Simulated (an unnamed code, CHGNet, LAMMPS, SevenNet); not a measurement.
## How well does each level of theory give the elastic constant C44 of fcc Ag?

Reference value: 51.1 GPa (measured, 0 K, low-temperature values given for 0 K; zero-point effects included; as tabulated in Li et al. (2021), arXiv:2102.01972).

| level (code) | value (GPa) | cell (Å³/atom) |
|---|---|---|
| Lennard-Jones jacobson2022 (LAMMPS) | 180 | 16.84 |
| CHGNet 0.3.0 (CHGNet) | 20.6 | 17.99 |
| CHGNet-r²SCAN (CHGNet) | (withheld) | 17.36 |
| SevenNet-l3i5 (SevenNet) | (withheld) | 18.07 |
| LDA (unnamed code) | 61.9 | 16.01 |
| PBE (unnamed code) | 42.2 | 17.84 |
| PBEsol (unnamed code) | (withheld) | 16.66 |
| r²SCAN (unnamed code) | 45.7 | 17.28 |
| HSE06 (unnamed code) | 43.0 | 17.73 |

Question: What belongs in the gaps?

Answer: 
- CHGNet-r²SCAN (CHGNet), value (GPa): 23.7
- SevenNet-l3i5 (SevenNet), value (GPa): 29.5
- PBEsol (unnamed code), value (GPa): 55.8

Differences against the reference: Lennard-Jones jacobson2022 +252 %, CHGNet 0.3.0 -60 %, CHGNet-r²SCAN -54 %, SevenNet-l3i5 -42 %, LDA +21 %, PBE -17.4 %, PBEsol +9.2 %, r²SCAN -10.6 %, HSE06 -15.9 %.

Leaving aside Lennard-Jones jacobson2022, which can be fitted to such values or carry a doubt: Nearest, and too close to rank with a margin of 5.0 % (twice that across the reference) picked here for doubts on the reference and the settings, and for temperature and zero-point motion: PBEsol (+9.2 %), r²SCAN (-10.6 %), HSE06 (-15.9 %), PBE (-17.4 %). Farthest off: CHGNet 0.3.0 (-60 %). Within 20 %: PBE, PBEsol, r²SCAN, HSE06. The lowest first-principles rung that does so: DFT without exact exchange (PBE, PBEsol, r²SCAN).

The measured value isn't corrected to a static lattice, so vibrations enter the comparison.  HSE06: hybrids on metals are sensitive to the k mesh. Each level is taken at its own relaxed cell. Cutoffs and k meshes differ between the levels. The unnamed code's density-functional and Hartree–Fock values are scalar-relativistic unless marked +SOC, with PAW data made under PBE.

Empirical potentials (Lennard-Jones jacobson2022) are fitted to chosen data, which need not cover the solid at hand: agreement can be built in, and what lay outside the fit can be far off. Machine-learned potentials (CHGNet 0.3.0, CHGNet-r²SCAN, SevenNet-l3i5) are trained on DFT data, which may include these solids.

Differences are worked out from the printed values.
